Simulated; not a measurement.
According to r²SCAN (plane waves, PAW), ZnAu in the CsCl type structure (Pm-3m) relaxes to a = 3.149 Å. Its formation energy from the elements is -0.22 eV/atom, with no fitted shifts.

Electronic character: metallic (no gap). Gap from r²SCAN with spin–orbit coupling: none (metallic).

An equation-of-state fit gives a bulk modulus of 1350 kbar. Bader charges are Au -0.62, Zn +0.62 e.

Measured, for comparison: B₀ (GPa) 131 [temperature not stated; as given in Niraj K. Nepal, Santosh Adhikari, Bimal Neupane et al., Physical review. B. (2020), arXiv:2007.11150] against 135; ΔH_f (eV/atom) -0.23 [temperature not stated; as given in Niraj K. Nepal, Santosh Adhikari, Bimal Neupane et al., Physical review. B. (2020), arXiv:2007.11150] against -0.22. The calculation is for a static lattice.

The r²SCAN relaxation kept the symmetry of its start. The references are the lowest solids computed at this level, not always the standard phases. Scalar-relativistic: spin–orbit coupling is off unless named, which matters more the heavier the elements.

Potentials: the later of the program's two PAW sets.
